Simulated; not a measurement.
**AlHO (singlet): correlated methods under varied settings at distance Al1–H3 = 4.168 Å**

Aim: run AlHO (singlet) at one geometry under a spread of methods and options, and see what each costs and gives.

Computed with an electronic-structure code, Gaussian basis. Level: the settings change from run to run.

24 further runs of the same task are left out: 6 for a known fault of the program, 2 for a mislabelled method, 9 that didn't finish, 7 set aside as unsound or not needed.

### Step 1. The system

The geometry derives from a PBE0/def2-TZVP stationary point (not a proven minimum). One bond is set to the value named and the two fragments are kept rigid.

3 atoms, charge 0, spin multiplicity 1.

Atoms are counted from 1 here; the program's logs count them from 0.

Bond lengths: Al1–O2 1.594 Å.

### Step 2. BCCD(T)/6-31G*

The input, in.yaml:

```yaml
crystal:
  periodic: [false, false, false]
  atoms:
    - {symbol: Al, position_ang: [0.000000, 0.000000, -0.858084]}
    - {symbol: O, position_ang: [0.000000, 0.000000, -2.451832]}
    - {symbol: H, position_ang: [0.000000, 0.000000, 3.309916]}
basis:
  gaussian: {orbitals: "6-31G*"}
magnetization: {spin_polarized: true, initial_magnetization: 0}
hamiltonian: {xc: {name: r2SCAN}}
correlation: {method: bccd_t, electrons: outside_noble_gas}
accuracy: high
scf: {lower_state_search: off}
```

The run is started by

```
$ dft run in.yaml --threads 1 --pin off --events-out ev --progress --plain --max-ram 2393MiB
```

Standard output, cut to the lines that bear on the results:

```text
Functional definition: r2SCAN
  name "r2SCAN"
  cite "Furness, Kaplan, Ning, Perdew & Sun, J. Phys. Chem. Lett. 11, 8208 (2020) doi:10.1021/acs.jpclett.0c02405"
  cite "Furness, Kaplan, Ning, Perdew & Sun, J. Phys. Chem. Lett. 11, 9248 (2020) doi:10.1021/acs.jpclett.0c03077"
  parent r2scan
[...]
613 factors; integrals over basis functions are off by at most 3.4e-9 eV
[...]
mean field -8653.95200884 eV, -318.0268704654 hartree, gradient 7.8e-8 eV, S^2 0.994951; 0 other end points of the search recorded, 0 dependent functions left out
6 core orbitals not correlated: weight in the atoms' cores, before any rotation towards them, 1.000 or more for the frozen orbitals, at most 0.000 for the correlated occupied ones
reference -8631.23435371 eV, -317.1920120380 hartree; 5, 5 occupied and 25, 25 virtual orbitals, 613 factors
second order -7.33457544 eV of doubles, -0.31397231 eV of singles
cycle   1  -6.02385851 eV  change     1.6e0 eV  update   2.2e-1
[...]
cycle  38  -6.87342402 eV  change  -9.5e-10 eV  update  7.6e-10
perturbative correction -0.40341528 eV, -0.0148252381 hartree
Total energy: -8638.51119301 eV, -317.4594309498 hartree
Checks for a lower state left out: stability, starts, cluster_reference, orbital_swaps, neighbouring_geometries, increment
```

Run time: 7.5 s. Hardware: 1 thread of Arm Neoverse V1, shared host.

From the report: ⟨S²⟩ of the determinant 0.995 (pure singlet: 0.00); correlation -7.2768 eV; largest double amplitude 0.07. The determinant is far from a pure spin state, so its energy mixes those of several spin states (harmless only where they are near-degenerate, as at dissociation).

### Step 3. CISD/6-31G

The input, in.yaml:

```yaml
crystal:
  periodic: [false, false, false]
  atoms:
    - {symbol: Al, position_ang: [0.000000, 0.000000, -0.858084]}
    - {symbol: O, position_ang: [0.000000, 0.000000, -2.451832]}
    - {symbol: H, position_ang: [0.000000, 0.000000, 3.309916]}
basis:
  gaussian: {orbitals: 6-31G}
hamiltonian: {pseudopotentials: {relativity: scalar}}
correlation: {active_space: {ras: {orbitals: [5, 0, 13], electrons: 10, max_holes: 2, max_particles: 2}, fixed_orbitals: true}}
```

Launched as before.

Standard output:

```text
Functional definition: HF
  name "HF"
  cite "Fock, Z. Phys. 61, 126 (1930) doi:10.1007/BF01340294"
  parent pbe
  exchange = exact_x
  correlation = 0
249 factors; integrals over basis functions are off by at most 1.3e-4 eV
mean field evaluation 1: about -8626.1145 eV, gradient 5.7e1 eV
mean field evaluation 2: about -8626.1214 eV, gradient 5.7e1 eV
mean field evaluation 4: about -8635.3465 eV, gradient 2.1e1 eV
mean field evaluation 8: about -8638.5867 eV, gradient 1.2e0 eV
mean field evaluation 16: about -8638.5966 eV, gradient 1.7e-6 eV
mean field evaluation 32: about -8614.3492 eV, gradient 5.8e1 eV
mean field evaluation 64: about -8629.9626 eV, gradient 5.4e1 eV
mean field -8638.59663927 eV, -317.4625710420 hartree, gradient 2.0e-6 eV, S^2 0.000000; 6 other end points of the search recorded, 0 dependent functions left out
reference -8638.59663927 eV, -317.4625710420 hartree; 11, 11 occupied and 13, 13 virtual orbitals, 249 factors
state -8645.47144722 eV, -317.7152155743 hartree
Total energy: -8645.47144722 eV, -317.7152155743 hartree
Relativity: scalar
```

Wall time 0.69 s (1 thread of Arm Neoverse V1, shared host).

From the report: 1,764 determinants.

### Step 4. BCCD on RHF/aug-cc-pVDZ

The input, in.yaml:

```yaml
crystal:
  periodic: [false, false, false]
  atoms:
    - {symbol: Al, position_ang: [0.000000, 0.000000, -0.858084]}
    - {symbol: O, position_ang: [0.000000, 0.000000, -2.451832]}
    - {symbol: H, position_ang: [0.000000, 0.000000, 3.309916]}
basis:
  gaussian: {orbitals: aug-cc-pVDZ}
magnetization: {spin_polarized: false}
correlation: {method: bccd, electrons: outside_noble_gas}
```

Launched as before.

Standard output, cut to the lines that bear on the results:

```text
Functional definition: HF
  name "HF"
  cite "Fock, Z. Phys. 61, 126 (1930) doi:10.1007/BF01340294"
  parent pbe
[...]
575 factors; integrals over basis functions are off by at most 6.6e-4 eV
[...]
mean field -8628.79572211 eV, -317.1023939799 hartree, gradient 1.3e-6 eV, S^2 0.000000; 4 other end points of the search recorded, 0 dependent functions left out; unrestricted orbitals would lower it
[...]
determinant -8628.79572211 eV, -317.1023939799 hartree, with singles and doubles -8638.55572340 eV, -317.4610674115 hartree
determinant -8627.30555414 eV, -317.0476313170 hartree, with singles and doubles -8637.88793403 eV, -317.4365266050 hartree
determinant -8626.07172609 eV, -317.0022889722 hartree, with no singles and doubles
unrestricted determinant -8632.89000346 eV, -317.2528560441 hartree, S^2 1.1965
6 core orbitals not correlated: weight in the atoms' cores, before any rotation towards them, 1.000 or more for the frozen orbitals, at most 0.000 for the correlated occupied ones
reference -8628.79572211 eV, -317.1023939799 hartree; 5, 5 occupied and 48, 48 virtual orbitals, 575 factors
second order -9.45193087 eV of doubles, -0.00000000 eV of singles
cycle   1  -8.38064924 eV  change    -1.0e0 eV  update   1.7e-1
[...]
cycle  20  -10.19950908 eV  change    8.0e-7 eV  update   1.4e-6
WARN: the results are in doubt because among natural orbitals full CI differs from the method by -0.393 eV
Total energy: -8638.99523120 eV, -317.4772190252 hartree
In doubt: among natural orbitals full CI differs from the method by -0.393 eV
```

It took 6.5 s on 1 thread of Arm Neoverse V1, shared host.

From the report: correlation -10.1995 eV; largest double amplitude 0.72. Mind the lines of doubt at the end of the log.

### Step 5. BCCD on UHF/6-31++G**

in.yaml: that of step 4 with these lines changed.

```diff
@@ -7,4 +7,4 @@
 basis:
-  gaussian: {orbitals: aug-cc-pVDZ}
-magnetization: {spin_polarized: false}
+  gaussian: {orbitals: "6-31++G**"}
+magnetization: {spin_polarized: true, initial_magnetization: 0}
 correlation: {method: bccd, electrons: outside_noble_gas}
```

Same command.

Standard output, cut to the lines that bear on the results:

```text
Functional definition: HF
  name "HF"
  cite "Fock, Z. Phys. 61, 126 (1930) doi:10.1007/BF01340294"
  parent pbe
[...]
401 factors; integrals over basis functions are off by at most 7.9e-4 eV
[...]
mean field -8632.26439226 eV, -317.2298652564 hartree, gradient 6.5e-6 eV, S^2 1.193395; 21 other end points of the search recorded, 0 dependent functions left out
determinant -8632.26439226 eV, -317.2298652564 hartree, with singles and doubles -8637.94937403 eV, -317.4387844832 hartree
determinant -8632.21059870 eV, -317.2278883797 hartree, with singles and doubles -8637.74148734 eV, -317.4311447883 hartree
determinant -8632.03482802 eV, -317.2214289263 hartree, with singles and doubles -8638.55916742 eV, -317.4611939769 hartree
determinant -8629.75963598 eV, -317.1378171610 hartree, with singles and doubles -8634.38561428 eV, -317.3078187282 hartree
determinant -8628.22172408 eV, -317.0812999413 hartree, with singles and doubles -8637.59248942 eV, -317.4256692159 hartree
determinant -8632.26439226 eV, -317.2298652564 hartree, with singles and doubles -8637.74007135 eV, -317.4310927517 hartree
determinant -8632.03482802 eV, -317.2214289263 hartree, with singles and doubles -8638.59895047 eV, -317.4626559772 hartree
6 core orbitals not correlated: weight in the atoms' cores, before any rotation towards them, 1.000 or more for the frozen orbitals, at most 0.000 for the correlated occupied ones
reference -8632.03482802 eV, -317.2214289263 hartree; 5, 5 occupied and 37, 37 virtual orbitals, 401 factors
second order -5.76150550 eV of doubles, -0.00000000 eV of singles
cycle   1  -6.27616617 eV  change    2.9e-1 eV  update   8.4e-2
[...]
cycle  18  -6.44592330 eV  change    5.5e-6 eV  update   5.7e-6
WARN: the results are in doubt because among natural orbitals full CI differs from the method by -0.285 eV
Total energy: -8638.48075132 eV, -317.4583122384 hartree
In doubt: among natural orbitals full CI differs from the method by -0.285 eV
```

Run time: 12 s. Hardware: 1 thread of Arm Neoverse V1, shared host.

From the report: ⟨S²⟩ of the determinant 1.062 (pure singlet: 0.00); correlation -6.4459 eV; largest double amplitude 0.05. The determinant is far from a pure spin state, so its energy mixes those of several spin states (harmless only where they are near-degenerate, as at dissociation). The program marks this result as in doubt; its last lines say why.

### Step 6. All runs side by side

 † marks a result that the program doubts.

```tsv
level	correlated	functions	energy (eV)	time
BCCD(T)/6-31G* (on r2SCAN orbitals)	outside noble gas	36	-8638.5112	7.5 s
CISD/6-31G (relativity set)	outside noble gas	24	-8645.4714	0.69 s
BCCD on RHF/aug-cc-pVDZ †	outside noble gas	59	-8638.9952	6.5 s
BCCD on UHF/6-31++G** †	outside noble gas	48	-8638.4808	12 s
```

### Step 7. Results

```
quantity                                value
    runs                                    4
quickest  CISD/6-31G (relativity set), 0.69 s
 slowest        BCCD on UHF/6-31++G** †, 12 s
```

**Reading.** Total energies in different bases, with other cores or another treatment of relativity can't be set against each other. BCCD on UHF/6-31++G** † took 17 times as long as CISD/6-31G (relativity set); the jobs differ in more than the method.
